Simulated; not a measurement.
# SiH₂O (singlet): wave-function methods side by side at distance Si1–O2 = 1.657 Å, cc-pVDZ, part 2 of 2

Gaussian basis; cc-pVDZ, core rule «outside noble gas», up to 6 orbitals frozen. Earlier steps stand in the parts before.

## 8. CCSDT(Q) on UHF

Contents of in.yaml:

```yaml
crystal:
  periodic: [false, false, false]
  atoms:
    - {symbol: Si, position_ang: [0.000000, -0.118572, 0.606157]}
    - {symbol: O, position_ang: [0.000000, 0.162082, -1.027349]}
    - {symbol: H, position_ang: [0.000000, 1.366569, 0.980666]}
    - {symbol: H, position_ang: [0.000000, -0.635437, -1.563283]}
basis:
  gaussian: {orbitals: cc-pVDZ}
magnetization: {spin_polarized: true, initial_magnetization: 0}
correlation: {method: ccsdt_q, electrons: outside_noble_gas}
```

Command:

```sh
> dft run in.yaml --threads 1 --pin off --events-out ev --progress --plain --max-ram 2816MiB --backend cpu
```

The program printed:

```text
Functional definition: HF
  name "HF"
  cite "Fock, Z. Phys. 61, 126 (1930) doi:10.1007/BF01340294"
  parent pbe
  exchange = exact_x
  correlation = 0
767 factors; integrals over basis functions are off by at most 1.8e-7 eV
mean field evaluation 1: about -9928.6369 eV, gradient 2.2e1 eV
mean field evaluation 2: about -9928.6642 eV, gradient 2.2e1 eV
mean field evaluation 4: about -9930.6326 eV, gradient 1.3e0 eV
mean field evaluation 8: about -9930.6526 eV, gradient 9.4e-4 eV
mean field evaluation 16: about -9930.6586 eV, gradient 2.6e-2 eV
mean field evaluation 32: about -9930.6526 eV, gradient 1.5e-2 eV
mean field evaluation 64: about -9928.5684 eV, gradient 1.8e0 eV
mean field evaluation 96: about -9928.3690 eV, gradient 6.2e-4 eV
mean field -9930.65879870 eV, -364.9449796099 hartree, gradient 1.4e-6 eV, S^2 0.106008; 6 other end points of the search recorded, 0 dependent functions left out
determinant -9930.65879870 eV, -364.9449796099 hartree, with singles and doubles -9938.76214723 eV, -365.2427721756 hartree
determinant -9928.36895306 eV, -364.8608293349 hartree, with singles and doubles -9936.24369860 eV, -365.1502208955 hartree
determinant -9930.65259006 eV, -364.9447514465 hartree, with singles and doubles -9938.77689274 eV, -365.2433140634 hartree
determinant -9930.65879870 eV, -364.9449796099 hartree, with singles and doubles -9938.77387656 eV, -365.2432032206 hartree
determinant -9930.65259006 eV, -364.9447514465 hartree, with singles and doubles -9938.77674914 eV, -365.2433087862 hartree
6 core orbitals not correlated: weight in the atoms' cores, before any rotation towards them, 1.000 or more for the frozen orbitals, at most 0.000 for the correlated occupied ones
reference -9930.65259006 eV, -364.9447514465 hartree; 6, 6 occupied and 30, 30 virtual orbitals, 767 factors
second order -7.47947153 eV of doubles, -0.00000000 eV of singles
cycle   1  -7.77471134 eV  change   -3.0e-1 eV  update   9.5e-2
cycle   2  -8.11789946 eV  change   -3.4e-1 eV  update   4.7e-2
cycle   3  -8.35177433 eV  change   -2.3e-1 eV  update   2.7e-2
cycle   4  -8.34341718 eV  change    8.4e-3 eV  update   8.4e-3
cycle   5  -8.33588549 eV  change    7.5e-3 eV  update   4.7e-3
cycle   6  -8.33861849 eV  change   -2.7e-3 eV  update   1.9e-3
cycle   7  -8.33906294 eV  change   -4.4e-4 eV  update   7.2e-4
cycle   8  -8.33883611 eV  change    2.3e-4 eV  update   3.4e-4
cycle   9  -8.33878046 eV  change    5.6e-5 eV  update   1.5e-4
cycle  10  -8.33889356 eV  change   -1.1e-4 eV  update   6.7e-5
cycle  11  -8.33881636 eV  change    7.7e-5 eV  update   3.1e-5
cycle  12  -8.33882555 eV  change   -9.2e-6 eV  update   1.4e-5
cycle  13  -8.33883020 eV  change   -4.7e-6 eV  update   5.9e-6
cycle  14  -8.33883319 eV  change   -3.0e-6 eV  update   2.6e-6
cycle  15  -8.33883536 eV  change   -2.2e-6 eV  update   1.2e-6
cycle  16  -8.33883597 eV  change   -6.1e-7 eV  update   5.3e-7
perturbative correction -0.02326999 eV, -0.0008551565 hartree
Total energy: -9939.01469602 eV, -365.2520531727 hartree
```

It took 20 s on 1 thread of AMD EPYC 7R13, shared host; peak memory 0.41 GiB.

From the report: ⟨S²⟩ of the determinant 0.000 (pure singlet: 0.00); correlation -8.3621 eV; T1 0.018; largest double amplitude 0.09.

## 9. CCSDTQ on RHF

in.yaml, as its differences from that of step 8:

```diff
@@ -9,3 +9,3 @@
   gaussian: {orbitals: cc-pVDZ}
-magnetization: {spin_polarized: true, initial_magnetization: 0}
-correlation: {method: ccsdt_q, electrons: outside_noble_gas}
+magnetization: {spin_polarized: false}
+correlation: {method: ccsdtq, electrons: outside_noble_gas}
```

Command:

```sh
> dft run in.yaml --threads 2 --pin off --events-out ev --progress --plain --max-ram 16896MiB --backend cuda --devices 0, --max-vram 18GiB
```

The program printed:

```text
Functional definition: HF
  name "HF"
  cite "Fock, Z. Phys. 61, 126 (1930) doi:10.1007/BF01340294"
  parent pbe
  exchange = exact_x
  correlation = 0
767 factors; integrals over basis functions are off by at most 1.8e-7 eV
mean field evaluation 1: about -9928.6664 eV, gradient 3.1e1 eV
mean field evaluation 2: about -9928.6698 eV, gradient 3.1e1 eV
mean field evaluation 4: about -9930.6353 eV, gradient 1.9e0 eV
mean field evaluation 8: about -9930.6525 eV, gradient 7.9e-2 eV
mean field evaluation 16: about -9930.6478 eV, gradient 3.3e-1 eV
mean field -9930.65259006 eV, -364.9447514465 hartree, gradient 1.8e-6 eV, S^2 0.000000; 0 other end points of the search recorded, 0 dependent functions left out; unrestricted orbitals would lower it
6 core orbitals not correlated: weight in the atoms' cores, before any rotation towards them, 1.000 or more for the frozen orbitals, at most 0.000 for the correlated occupied ones
reference -9930.65259006 eV, -364.9447514465 hartree; 6, 6 occupied and 30, 30 virtual orbitals, 767 factors
second order -7.47947155 eV of doubles, -0.00000000 eV of singles
cycle   1  -7.77471346 eV  change   -3.0e-1 eV  update   9.5e-2
cycle   2  -8.15118210 eV  change   -3.8e-1 eV  update   4.9e-2
cycle   3  -8.37774068 eV  change   -2.3e-1 eV  update   3.0e-2
cycle   4  -8.35807892 eV  change    2.0e-2 eV  update   9.8e-3
cycle   5  -8.35452677 eV  change    3.6e-3 eV  update   6.3e-3
cycle   6  -8.36096829 eV  change   -6.4e-3 eV  update   3.9e-3
cycle   7  -8.36052520 eV  change    4.4e-4 eV  update   1.4e-3
cycle   8  -8.35961318 eV  change    9.1e-4 eV  update   1.3e-3
cycle   9  -8.35953509 eV  change    7.8e-5 eV  update   3.4e-4
cycle  10  -8.35983854 eV  change   -3.0e-4 eV  update   2.5e-4
cycle  11  -8.35973633 eV  change    1.0e-4 eV  update   1.5e-4
cycle  12  -8.35975390 eV  change   -1.8e-5 eV  update   6.7e-5
cycle  13  -8.35973272 eV  change    2.1e-5 eV  update   2.9e-5
cycle  14  -8.35971457 eV  change    1.8e-5 eV  update   1.3e-5
cycle  15  -8.35971305 eV  change    1.5e-6 eV  update   6.7e-6
cycle  16  -8.35971581 eV  change   -2.8e-6 eV  update   2.5e-6
cycle  17  -8.35971553 eV  change    2.8e-7 eV  update   2.0e-6
cycle  18  -8.35971543 eV  change    9.3e-8 eV  update   4.9e-7
Total energy: -9939.01230549 eV, -365.2519653222 hartree
```

Wall time 8 s (1 × H100 (card shared with other runs) with 2 threads of AMD EPYC 7R13, shared host); peak host memory 0.83 GiB.

From the report: correlation -8.3597 eV; T1 0.018; largest double amplitude 0.10.

## 10. CASSCF and MRCISD+Q, 2 electrons in 2 orbitals

in.yaml, as its differences from that of step 9:

```diff
@@ -9,3 +9,2 @@
   gaussian: {orbitals: cc-pVDZ}
-magnetization: {spin_polarized: false}
-correlation: {method: ccsdtq, electrons: outside_noble_gas}
+correlation: {method: fic_mrcisd_q, electrons: outside_noble_gas, active_space: {window: {electrons: 2, orbitals: 2}}}
```

Command:

```sh
> dft run in.yaml --threads 1 --pin off --events-out ev --progress --plain --max-ram 2816MiB --backend cpu
```

The program printed:

```text
Functional definition: HF
  name "HF"
  cite "Fock, Z. Phys. 61, 126 (1930) doi:10.1007/BF01340294"
  parent pbe
  exchange = exact_x
  correlation = 0
400 factors; integrals over basis functions are off by at most 1.4e-3 eV
mean field evaluation 1: about -9928.6666 eV, gradient 3.1e1 eV
mean field evaluation 2: about -9928.6698 eV, gradient 3.1e1 eV
mean field evaluation 4: about -9930.6353 eV, gradient 1.9e0 eV
mean field evaluation 8: about -9930.6524 eV, gradient 7.9e-2 eV
mean field -9930.65250311 eV, -364.9447482512 hartree, gradient 2.3e-6 eV, S^2 0.000000; 0 other end points of the search recorded, 0 dependent functions left out; unrestricted orbitals would lower it
reference -9930.65250311 eV, -364.9447482512 hartree; 12, 12 occupied and 30, 30 virtual orbitals, 400 factors
state -9931.16782938 eV, -364.9636861422 hartree
contracted CI cycle   1: correlation 0.00000000 eV, 0.0000000000 hartree, residual 2.78e1 eV
contracted CI cycle   2: correlation -6.82101576 eV, -0.2506677057 hartree, residual 3.99e0 eV
contracted CI cycle   3: correlation -7.04789512 eV, -0.2590053684 hartree, residual 1.21e0 eV
contracted CI cycle   4: correlation -7.06980995 eV, -0.2598107237 hartree, residual 4.02e-1 eV
contracted CI cycle   5: correlation -7.07297321 eV, -0.2599269712 hartree, residual 1.64e-1 eV
contracted CI cycle   6: correlation -7.07342191 eV, -0.2599434608 hartree, residual 5.25e-2 eV
contracted CI cycle   7: correlation -7.07346897 eV, -0.2599451900 hartree, residual 1.81e-2 eV
contracted CI cycle   8: correlation -7.07347446 eV, -0.2599453919 hartree, residual 5.57e-3 eV
contracted CI cycle   9: correlation -7.07347504 eV, -0.2599454132 hartree, residual 1.98e-3 eV
contracted CI cycle  10: correlation -7.07347510 eV, -0.2599454155 hartree, residual 6.23e-4 eV
state -9931.16782938 eV, -364.9636861422 hartree; corrected -9938.87529020 eV, -365.2469301032 hartree
Total energy: -9938.87529020 eV, -365.2469301032 hartree
```

Wall time 0.64 s (1 thread of AMD EPYC 7R13, shared host).

From the report: 2 determinants; active occupations 1.93, 0.07.

## 11. CASSCF and NEVPT2, 2 electrons in 2 orbitals

in.yaml, as its differences from that of step 10:

```diff
@@ -9,2 +9,2 @@
   gaussian: {orbitals: cc-pVDZ}
-correlation: {method: fic_mrcisd_q, electrons: outside_noble_gas, active_space: {window: {electrons: 2, orbitals: 2}}}
+correlation: {method: sc_nevpt2, electrons: outside_noble_gas, active_space: {window: {electrons: 2, orbitals: 2}}}
```

Same command.

The program printed:

```text
Functional definition: HF
  name "HF"
  cite "Fock, Z. Phys. 61, 126 (1930) doi:10.1007/BF01340294"
  parent pbe
  exchange = exact_x
  correlation = 0
400 factors; integrals over basis functions are off by at most 1.4e-3 eV
mean field evaluation 1: about -9928.6666 eV, gradient 3.1e1 eV
mean field evaluation 2: about -9928.6698 eV, gradient 3.1e1 eV
mean field evaluation 4: about -9930.6353 eV, gradient 1.9e0 eV
mean field evaluation 8: about -9930.6524 eV, gradient 7.9e-2 eV
mean field -9930.65250311 eV, -364.9447482512 hartree, gradient 2.3e-6 eV, S^2 0.000000; 0 other end points of the search recorded, 0 dependent functions left out; unrestricted orbitals would lower it
reference -9930.65250311 eV, -364.9447482512 hartree; 12, 12 occupied and 30, 30 virtual orbitals, 400 factors
state -9931.16782938 eV, -364.9636861422 hartree
state -9931.16782938 eV, -364.9636861422 hartree; corrected -9938.13022862 eV, -365.2195495950 hartree
Total energy: -9938.13022862 eV, -365.2195495950 hartree
```

Wall time 0.49 s (1 thread of AMD EPYC 7R13, shared host).

From the report: 2 determinants; active occupations 1.93, 0.07.

## 12. All levels against the top one

The yardstick is RCCSDTQ, where the cluster series has nearly closed. Rows without a time are mean-field rows or come out of runs for another level: lower rungs of the coupled-cluster runs, CASSCF and MRCISD of the multireference runs, or the Hartree-Fock search.

```csv
method,energy from the lowest RHF (kJ/mol),from RCCSDTQ (kJ/mol),time
RHF,0.0,+806.6,
UHF,-0.6,+806.0,2.4 s
RMP2,-721.7,+84.9,
CISD,-719.1,+87.5,0.64 s
RCCSD,-783.9,+22.7,
RCCSD(T),-802.9,+3.7,0.47 s
BCCD(T),-803.1,+3.5,0.55 s
RCCSDT,-804.6,+2.0,
RCCSDT(Q),-806.8,-0.2,4.4 s
RCCSDTQ,-806.6,0,8 s (GPU)
CASSCF pair,-49.7,+756.9,
NEVPT2 pair,-721.5,+85.1,0.49 s
MRCISD pair,-732.2,+74.4,
MRCISD+Q pair,-793.4,+13.2,0.64 s
```

Some runs used a GPU and others CPU threads alone; cost is compared among the CPU runs only.

Among the levels timed on like hardware, those that no quicker one beats, quickest first: RCCSD(T) (0.47 s, +3.7 kJ/mol); BCCD(T) (0.55 s, +3.5 kJ/mol); RCCSDT(Q) (4.4 s, -0.2 kJ/mol).

Not comparable, so not listed: CCSD(T) on UHF; CCSDT(Q) on UHF (they don't share determinant, frozen orbitals or solution with the rows shown, or repeat one).

## 13. Results

What follows sums up all 2 parts.

| quantity | value |
| --- | --- |
| RCCSDTQ from the RHF energy | -8.3598 eV |
| RMP2 from RCCSDTQ | +84.9 kJ/mol |
| RCCSD from RCCSDTQ | +22.7 kJ/mol |
| RCCSD(T) from RCCSDTQ | +3.7 kJ/mol |
| RCCSDT(Q) from RCCSDTQ | -0.2 kJ/mol |
| NEVPT2 pair from RCCSDTQ | +85.1 kJ/mol |
| MRCISD+Q pair from RCCSDTQ | +13.2 kJ/mol |
| levels within 1 kcal/mol (43 meV) | RCCSD(T), BCCD(T), RCCSDT, RCCSDT(Q) |
| T1 diagnostic | 0.018 |

What this shows: RCCSD(T) misses by +3.7 kJ/mol, 0.5 % of the correlation energy. Of the multireference levels listed MRCISD+Q pair comes nearest in total energy (+13.2 kJ/mol), which doesn't show that its space is the better one. These misses are within one basis, not against nature.

RCCSDT(Q) reaches 0.2 kJ/mol from the reference in 4.4 s; the quickest level in the cost chart, RCCSD(T), takes 0.47 s and misses by 3.7 kJ/mol.
